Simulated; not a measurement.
**C5H4: a few dozen steps of dynamics**

Aim: follow C5H4 for 50 steps at constant energy (300 K) and see how far bonds stretch and how energy moves between motion and potential.

Method: PBE/def2-SVP with D3(BJ) dispersion; program: unnamed code, Gaussian basis.

### Step 1. Structure used throughout

An earlier PBE0-D4 in a triple-zeta def2 set relaxation fixed the geometry.

SMILES `C=C=C1C=C1`, 9 atoms, charge 0, spin multiplicity 1.

Atoms are counted from 1 here; the program's logs count them from 0.

Bond lengths: C1–C2 1.306 Å, C1–H6 1.088 Å, C1–H7 1.088 Å, C2–C3 1.288 Å, C3–C4 1.447 Å, C3–C5 1.447 Å, C4–C5 1.305 Å, C4–H8 1.078 Å, C5–H9 1.078 Å. Angles: C2–C1–H6 121.8°, C2–C1–H7 121.8°, H6–C1–H7 116.4°, C1–C2–C3 180.0°, C2–C3–C4 153.2°, C2–C3–C5 153.2°, C4–C3–C5 53.6°, C3–C4–C5 63.2°, C3–C4–H8 147.5°, C5–C4–H8 149.3°, C3–C5–C4 63.2°, C3–C5–H9 147.5°, C4–C5–H9 149.3°.

### Step 2. The run

The input, in.yaml:

```yaml
crystal:
  periodic: [false, false, false]
  atoms:
    - {symbol: C, position_ang: [0.209531, 1.286604, -1.715230]}
    - {symbol: C, position_ang: [0.088568, 0.503489, -0.677528]}
    - {symbol: C, position_ang: [-0.030888, -0.268699, 0.346830]}
    - {symbol: C, position_ang: [-0.320211, -1.535826, 0.982236]}
    - {symbol: C, position_ang: [0.019393, -0.548738, 1.765303]}
    - {symbol: H, position_ang: [-0.625881, 1.873011, -2.091303]}
    - {symbol: H, position_ang: [1.151242, 1.387670, -2.250227]}
    - {symbol: H, position_ang: [-0.612476, -2.566342, 0.864007]}
    - {symbol: H, position_ang: [0.209324, -0.177470, 2.759010]}
basis:
  gaussian: {orbitals: def2-SVP}
hamiltonian: {xc: {name: PBE}, dispersion: d3bj}
md: {timestep: 2 fs, n_steps: 50, ensemble: nve, temperature: 300, initial_velocities: maxwell_boltzmann, seed: 208}
```

Started as:

```console
dft run in.yaml --threads 2 --pin off --events-out ev --progress --plain --max-ram 4352MiB
```

What it wrote:

```text
Functional definition: PBE
  name "PBE"
  cite "Perdew, Burke & Ernzerhof, Phys. Rev. Lett. 77, 3865 (1996) doi:10.1103/PhysRevLett.77.3865"
  parent pbe
  parameter kappa = 0.804
  parameter beta = 0.06672455060314922
  exchange = pbe_x(kappa = kappa, mu = beta*pi^2/3)
  correlation = pbe_c(beta = beta)
1022 factors; their error is unknown
mean field evaluation 1: about -5226.1176 eV, gradient 5.4e1 eV
mean field evaluation 2: about -5221.9033 eV, gradient 6.8e1 eV
mean field evaluation 4: about -5234.7758 eV, gradient 6.3e0 eV
mean field evaluation 8: about -5234.8835 eV, gradient 2.8e-1 eV
mean field evaluation 16: about -5234.8295 eV, gradient 8.2e-5 eV
mean field -5234.82945836 eV, -192.3764342999 hartree, gradient 2.4e-5 eV, S^2 0.000000; 0 other end points of the search recorded, 0 dependent functions left out
the calculation of the forces begins
reference -5234.82948757 eV, -192.3764353734 hartree; 17, 17 occupied and 73, 73 virtual orbitals, 1022 factors
md step     0: t =     0.00 fs  T =   300.0 K  F+E_penalty+E_count = -5234.99353133 eV  E_kin = 0.271446 eV  conserved = -5234.72208533 eV  (29 SCF iters)
these checks for a lower state are left out or cut short: starts, cluster_reference, orbital_swaps, neighbouring_geometries, increment
1022 factors; their error is unknown
mean field -5234.64758946 eV, -192.3697507410 hartree, gradient 1.9e-5 eV, S^2 0.000000; 0 other end points of the search recorded, 0 dependent functions left out
the calculation of the forces begins
reference -5234.64761867 eV, -192.3697518144 hartree; 17, 17 occupied and 73, 73 virtual orbitals, 1022 factors
md step     1: t =     2.00 fs  T =   174.3 K  F+E_penalty+E_count = -5234.81226470 eV  E_kin = 0.157732 eV  conserved = -5234.65453315 eV  (31 SCF iters, 3 dispersion substeps)
these checks for a lower state are left out or cut short: starts, cluster_reference, orbital_swaps, neighbouring_geometries, increment
1022 factors; their error is unknown
mean field evaluation 32: about -5234.7668 eV, gradient 2.0e-5 eV
mean field -5234.76681861 eV, -192.3741323317 hartree, gradient 2.0e-5 eV, S^2 0.000000; 0 other end points of the search recorded, 0 dependent functions left out
the calculation of the forces begins
reference -5234.76684811 eV, -192.3741334158 hartree; 17, 17 occupied and 73, 73 virtual orbitals, 1022 factors
md step     2: t =     4.00 fs  T =   234.9 K  F+E_penalty+E_count = -5234.93118672 eV  E_kin = 0.212550 eV  conserved = -5234.71863683 eV  (31 SCF iters, 3 dispersion substeps)
[... from here on, the SCF cycles and remarks between the steps are left out ...]
md step     3: t =     6.00 fs  T =   111.4 K  F+E_penalty+E_count = -5234.77978353 eV  E_kin = 0.100804 eV  conserved = -5234.67897927 eV  (31 SCF iters, 3 dispersion substeps)
md step     4: t =     8.00 fs  T =   102.9 K  F+E_penalty+E_count = -5234.77389673 eV  E_kin = 0.093117 eV  conserved = -5234.68077978 eV  (33 SCF iters, 3 dispersion substeps)
md step     5: t =    10.00 fs  T =   191.0 K  F+E_penalty+E_count = -5234.89018855 eV  E_kin = 0.172861 eV  conserved = -5234.71732780 eV  (31 SCF iters, 3 dispersion substeps)
md step     6: t =    12.00 fs  T =   111.6 K  F+E_penalty+E_count = -5234.75474566 eV  E_kin = 0.100966 eV  conserved = -5234.65377917 eV  (32 SCF iters, 3 dispersion substeps)
md step     7: t =    14.00 fs  T =   237.2 K  F+E_penalty+E_count = -5234.93719280 eV  E_kin = 0.214643 eV  conserved = -5234.72254933 eV  (31 SCF iters, 3 dispersion substeps)
md step     8: t =    16.00 fs  T =   186.3 K  F+E_penalty+E_count = -5234.85507563 eV  E_kin = 0.168524 eV  conserved = -5234.68655159 eV  (32 SCF iters, 3 dispersion substeps)
md step     9: t =    18.00 fs  T =   168.3 K  F+E_penalty+E_count = -5234.83516616 eV  E_kin = 0.152310 eV  conserved = -5234.68285625 eV  (31 SCF iters, 3 dispersion substeps)
md step    10: t =    20.00 fs  T =   257.0 K  F+E_penalty+E_count = -5234.94567490 eV  E_kin = 0.232559 eV  conserved = -5234.71311589 eV  (31 SCF iters, 3 dispersion substeps)
md step    11: t =    22.00 fs  T =   169.5 K  F+E_penalty+E_count = -5234.82865558 eV  E_kin = 0.153325 eV  conserved = -5234.67533083 eV  (31 SCF iters, 3 dispersion substeps)
md step    12: t =    24.00 fs  T =   225.6 K  F+E_penalty+E_count = -5234.92411893 eV  E_kin = 0.204093 eV  conserved = -5234.72002627 eV  (32 SCF iters, 3 dispersion substeps)
md step    13: t =    26.00 fs  T =   191.0 K  F+E_penalty+E_count = -5234.87139581 eV  E_kin = 0.172828 eV  conserved = -5234.69856736 eV  (31 SCF iters, 3 dispersion substeps)
md step    14: t =    28.00 fs  T =   114.0 K  F+E_penalty+E_count = -5234.78816954 eV  E_kin = 0.103173 eV  conserved = -5234.68499623 eV  (31 SCF iters, 3 dispersion substeps)
md step    15: t =    30.00 fs  T =   190.1 K  F+E_penalty+E_count = -5234.88085675 eV  E_kin = 0.172015 eV  conserved = -5234.70884205 eV  (31 SCF iters, 3 dispersion substeps)
md step    16: t =    32.00 fs  T =   146.8 K  F+E_penalty+E_count = -5234.83097428 eV  E_kin = 0.132789 eV  conserved = -5234.69818513 eV  (32 SCF iters, 3 dispersion substeps)
md step    17: t =    34.00 fs  T =   173.9 K  F+E_penalty+E_count = -5234.86462589 eV  E_kin = 0.157380 eV  conserved = -5234.70724579 eV  (31 SCF iters, 3 dispersion substeps)
md step    18: t =    36.00 fs  T =   211.6 K  F+E_penalty+E_count = -5234.89813195 eV  E_kin = 0.191446 eV  conserved = -5234.70668558 eV  (52 SCF iters, 3 dispersion substeps)
md step    19: t =    38.00 fs  T =   139.4 K  F+E_penalty+E_count = -5234.81351255 eV  E_kin = 0.126131 eV  conserved = -5234.68738116 eV  (31 SCF iters, 3 dispersion substeps)
md step    20: t =    40.00 fs  T =   202.0 K  F+E_penalty+E_count = -5234.88583413 eV  E_kin = 0.182811 eV  conserved = -5234.70302269 eV  (30 SCF iters, 3 dispersion substeps)
md step    21: t =    42.00 fs  T =   194.9 K  F+E_penalty+E_count = -5234.89204234 eV  E_kin = 0.176305 eV  conserved = -5234.71573695 eV  (32 SCF iters, 3 dispersion substeps)
md step    22: t =    44.00 fs  T =   151.7 K  F+E_penalty+E_count = -5234.81860434 eV  E_kin = 0.137229 eV  conserved = -5234.68137548 eV  (33 SCF iters, 3 dispersion substeps)
md step    23: t =    46.00 fs  T =   222.2 K  F+E_penalty+E_count = -5234.91111040 eV  E_kin = 0.201083 eV  conserved = -5234.71002761 eV  (32 SCF iters, 3 dispersion substeps)
md step    24: t =    48.00 fs  T =   147.4 K  F+E_penalty+E_count = -5234.81748905 eV  E_kin = 0.133395 eV  conserved = -5234.68409402 eV  (31 SCF iters, 3 dispersion substeps)
md step    25: t =    50.00 fs  T =   185.3 K  F+E_penalty+E_count = -5234.85870730 eV  E_kin = 0.167633 eV  conserved = -5234.69107428 eV  (32 SCF iters, 3 dispersion substeps)
md step    26: t =    52.00 fs  T =   227.4 K  F+E_penalty+E_count = -5234.92438893 eV  E_kin = 0.205724 eV  conserved = -5234.71866480 eV  (32 SCF iters, 3 dispersion substeps)
md step    27: t =    54.00 fs  T =   150.0 K  F+E_penalty+E_count = -5234.79918963 eV  E_kin = 0.135755 eV  conserved = -5234.66343480 eV  (32 SCF iters, 3 dispersion substeps)
md step    28: t =    56.00 fs  T =   222.0 K  F+E_penalty+E_count = -5234.91150842 eV  E_kin = 0.200910 eV  conserved = -5234.71059877 eV  (32 SCF iters, 3 dispersion substeps)
md step    29: t =    58.00 fs  T =   157.8 K  F+E_penalty+E_count = -5234.82515342 eV  E_kin = 0.142785 eV  conserved = -5234.68236873 eV  (31 SCF iters, 3 dispersion substeps)
md step    30: t =    60.00 fs  T =   180.0 K  F+E_penalty+E_count = -5234.84655481 eV  E_kin = 0.162908 eV  conserved = -5234.68364678 eV  (32 SCF iters, 3 dispersion substeps)
md step    31: t =    62.00 fs  T =   256.7 K  F+E_penalty+E_count = -5234.94643344 eV  E_kin = 0.232262 eV  conserved = -5234.71417178 eV  (32 SCF iters, 3 dispersion substeps)
md step    32: t =    64.00 fs  T =   176.3 K  F+E_penalty+E_count = -5234.82462106 eV  E_kin = 0.159498 eV  conserved = -5234.66512294 eV  (32 SCF iters, 3 dispersion substeps)
md step    33: t =    66.00 fs  T =   210.5 K  F+E_penalty+E_count = -5234.90059496 eV  E_kin = 0.190452 eV  conserved = -5234.71014286 eV  (32 SCF iters, 3 dispersion substeps)
md step    34: t =    68.00 fs  T =   148.1 K  F+E_penalty+E_count = -5234.82053738 eV  E_kin = 0.134035 eV  conserved = -5234.68650193 eV  (31 SCF iters, 3 dispersion substeps)
md step    35: t =    70.00 fs  T =   127.5 K  F+E_penalty+E_count = -5234.79703535 eV  E_kin = 0.115386 eV  conserved = -5234.68164982 eV  (33 SCF iters, 3 dispersion substeps)
md step    36: t =    72.00 fs  T =   203.4 K  F+E_penalty+E_count = -5234.89221846 eV  E_kin = 0.184056 eV  conserved = -5234.70816264 eV  (31 SCF iters, 3 dispersion substeps)
md step    37: t =    74.00 fs  T =   145.9 K  F+E_penalty+E_count = -5234.80719065 eV  E_kin = 0.132001 eV  conserved = -5234.67518986 eV  (31 SCF iters, 3 dispersion substeps)
md step    38: t =    76.00 fs  T =   176.2 K  F+E_penalty+E_count = -5234.87191446 eV  E_kin = 0.159454 eV  conserved = -5234.71246078 eV  (32 SCF iters, 3 dispersion substeps)
md step    39: t =    78.00 fs  T =   154.8 K  F+E_penalty+E_count = -5234.83233010 eV  E_kin = 0.140110 eV  conserved = -5234.69222016 eV  (32 SCF iters, 3 dispersion substeps)
md step    40: t =    80.00 fs  T =   144.1 K  F+E_penalty+E_count = -5234.81602079 eV  E_kin = 0.130374 eV  conserved = -5234.68564649 eV  (31 SCF iters, 3 dispersion substeps)
md step    41: t =    82.00 fs  T =   238.4 K  F+E_penalty+E_count = -5234.92140376 eV  E_kin = 0.215684 eV  conserved = -5234.70572022 eV  (31 SCF iters, 3 dispersion substeps)
md step    42: t =    84.00 fs  T =   235.8 K  F+E_penalty+E_count = -5234.90336523 eV  E_kin = 0.213332 eV  conserved = -5234.69003292 eV  (32 SCF iters, 3 dispersion substeps)
md step    43: t =    86.00 fs  T =   261.0 K  F+E_penalty+E_count = -5234.94605333 eV  E_kin = 0.236175 eV  conserved = -5234.70987805 eV  (31 SCF iters, 3 dispersion substeps)
md step    44: t =    88.00 fs  T =   247.0 K  F+E_penalty+E_count = -5234.92321278 eV  E_kin = 0.223522 eV  conserved = -5234.69969115 eV  (31 SCF iters, 3 dispersion substeps)
md step    45: t =    90.00 fs  T =   177.1 K  F+E_penalty+E_count = -5234.85018533 eV  E_kin = 0.160224 eV  conserved = -5234.68996086 eV  (32 SCF iters, 3 dispersion substeps)
md step    46: t =    92.00 fs  T =   190.7 K  F+E_penalty+E_count = -5234.87262626 eV  E_kin = 0.172530 eV  conserved = -5234.70009606 eV  (32 SCF iters, 3 dispersion substeps)
md step    47: t =    94.00 fs  T =   167.6 K  F+E_penalty+E_count = -5234.85358226 eV  E_kin = 0.151686 eV  conserved = -5234.70189644 eV  (32 SCF iters, 3 dispersion substeps)
md step    48: t =    96.00 fs  T =   143.7 K  F+E_penalty+E_count = -5234.82776440 eV  E_kin = 0.130019 eV  conserved = -5234.69774554 eV  (32 SCF iters, 3 dispersion substeps)
md step    49: t =    98.00 fs  T =   164.5 K  F+E_penalty+E_count = -5234.84906683 eV  E_kin = 0.148811 eV  conserved = -5234.70025556 eV  (31 SCF iters, 3 dispersion substeps)
these checks for a lower state are left out or cut short: starts, cluster_reference, orbital_swaps, neighbouring_geometries, increment
1022 factors; their error is unknown
mean field -5234.65467819 eV, -192.3700112471 hartree, gradient 2.0e-5 eV, S^2 0.000000; 0 other end points of the search recorded, 0 dependent functions left out
the calculation of the forces begins
reference -5234.65470777 eV, -192.3700123341 hartree; 17, 17 occupied and 73, 73 virtual orbitals, 1022 factors
1022 factors; their error is unknown
mean field evaluation 416: about -5234.6547 eV, gradient 1.2e-3 eV
mean field -5234.65467819 eV, -192.3700112471 hartree, gradient 2.1e-5 eV, S^2 0.000000; 1 other end points of the search recorded, 0 dependent functions left out
the calculation of the forces begins
reference -5234.65470777 eV, -192.3700123341 hartree; 17, 17 occupied and 73, 73 virtual orbitals, 1022 factors
md step    50: t =   100.00 fs  T =   140.6 K  F+E_penalty+E_count = -5234.81859619 eV  E_kin = 0.127229 eV  conserved = -5234.69136690 eV  (50 SCF iters, 3 dispersion substeps)
Total energy: -5234.81862577 eV, -192.3760362096 hartree
Atom 0 at     0.200609     1.283316    -1.733368 Å, force     1.688945    -0.325250     0.022486 eV/Å
Atom 1 at     0.070284     0.514815    -0.650984 Å, force     0.250447     0.924222    -1.465723 eV/Å
Atom 2 at     0.020624    -0.282973     0.365323 Å, force    -0.282322     0.646371    -0.656774 eV/Å
Atom 3 at    -0.342080    -1.536863     0.966086 Å, force     0.346742     0.079338     0.398876 eV/Å
Atom 4 at     0.003479    -0.545230     1.771771 Å, force     0.391483     0.189727     1.356826 eV/Å
Atom 5 at    -0.684489     1.766489    -2.189299 Å, force     0.249481     0.214128    -0.056031 eV/Å
Atom 6 at     1.273809     1.436329    -2.209223 Å, force    -1.956288    -0.200123     0.542131 eV/Å
Atom 7 at    -0.599370    -2.544582     0.730363 Å, force    -0.325386    -1.105445     0.075381 eV/Å
Atom 8 at     0.292856    -0.096504     2.744503 Å, force    -0.363102    -0.422967    -0.217171 eV/Å
Dipole moment:    -0.035986    -0.299212     0.381380 e Å
```

It took 35 s on 2 threads of Intel Xeon 6975P-C, shared host.

### Step 3. Frames and traces

Every 4 steps, with energies from the start:

```
time (fs)  T (K)  potential (meV)  conserved (meV)  C1–H7 (Å)
      0.0    300              0.0             0.00      1.088
      8.0    103            219.6            41.31      1.190
     16.0    186            138.5            35.53      1.184
     24.0    226             69.4             2.06      1.064
     32.0    147            162.6            23.90      1.041
     40.0    202            107.7            19.06      1.164
     48.0    147            176.0            37.99      1.198
     56.0    222             82.0            11.49      1.108
     64.0    176            168.9            56.96      1.025
     72.0    203            101.3            13.92      1.117
     80.0    144            177.5            36.44      1.189
     88.0    247             70.3            22.39      1.151
     96.0    144            165.8            24.34      1.051
```

Positions (Å) and forces (eV/Å) at 100.0 fs:

```xyz
9

C     0.201    1.283   -1.733    1.689   -0.325    0.022
C     0.070    0.515   -0.651    0.250    0.924   -1.466
C     0.021   -0.283    0.365   -0.282    0.646   -0.657
C    -0.342   -1.537    0.966    0.347    0.079    0.399
C     0.003   -0.545    1.772    0.391    0.190    1.357
H    -0.684    1.766   -2.189    0.249    0.214   -0.056
H     1.274    1.436   -2.209   -1.956   -0.200    0.542
H    -0.599   -2.545    0.730   -0.325   -1.105    0.075
H     0.293   -0.097    2.745   -0.363   -0.423   -0.217
```

### Step 4. Results

```
                              quantity                          value
                                length             50 steps of 2.0 fs
     temperature, first and last frame                     300, 141 K
              temperature, second half  mean 186 K, from 128 to 261 K
                swing of the potential                        239 meV
largest change of the conserved energy                      68.31 meV
                        range of C1–H7               1.018 to 1.204 Å
```

The temperature starts at 300 K and ranges from 103 to 300 K; in so small a system it swings widely. The conserved energy moves by 68.31 meV, 28.6 % of the potential's swing: the step is long for the fastest motion. C1–H7 swings most, by 0.19 Å; no bond breaks. A run of 100 fs gives no averages.
